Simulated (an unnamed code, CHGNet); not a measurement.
## Enthalpy of formation of rock-salt KF: levels of theory against measurement

Reference value: -2.946 eV/atom (measured, 298 K, not corrected to a static lattice; as tabulated in Friedrich et al. (2018), arXiv:1811.08952).

| level (code) | value (eV/atom) |
|---|---|
| CHGNet-r²SCAN (CHGNet) | -2.922 |
| LDA (unnamed code) | -2.915 |
| PBE (unnamed code) | ___ |
| PBE-D3(BJ) (unnamed code) | -2.806 |
| PBE0 (unnamed code) | -2.808 |

### Question
Complete the blanks.

### Answer

- PBE (unnamed code), value (eV/atom): -2.711

Differences against the reference: CHGNet-r²SCAN +0.024 eV/atom, LDA +0.031 eV/atom, PBE +0.235 eV/atom, PBE-D3(BJ) +0.140 eV/atom, PBE0 +0.138 eV/atom.

Leaving aside CHGNet-r²SCAN, which can be fitted to such values or carry a doubt: The best agreement in this table is that of LDA (+0.031 eV/atom). Farthest off: PBE (+0.235 eV/atom). Within 0.2 eV/atom: LDA, PBE-D3(BJ), PBE0. Of the first-principles levels, DFT without exact exchange (LDA, PBE-D3(BJ)) would do here. All 4 levels lie above the reference.

The reference has no zero-point or thermal correction, while the calculations are for a static lattice, so the differences are not the levels' errors alone. A second code gives formation energies about 0.08 eV per F atom lower than the unnamed code's, so LDA's small difference lies within the spread between codes, and PBE's place outside 0.2 eV/atom is not certain.  CHGNet-r²SCAN: a reference is a gas molecule, outside the model's training data. PBE0: the potassium reference is a metal, and hybrids on metals are sensitive to the k mesh and can open a false gap. Values are at the level's own equilibrium cell; PBE0 at the r²SCAN cell. The unnamed code's density-functional and Hartree–Fock values are scalar-relativistic unless marked +SOC, with PAW data made under PBE.

Machine-learned potentials (CHGNet-r²SCAN) are trained on DFT data, which may include these solids.

Differences are worked out from the printed values.
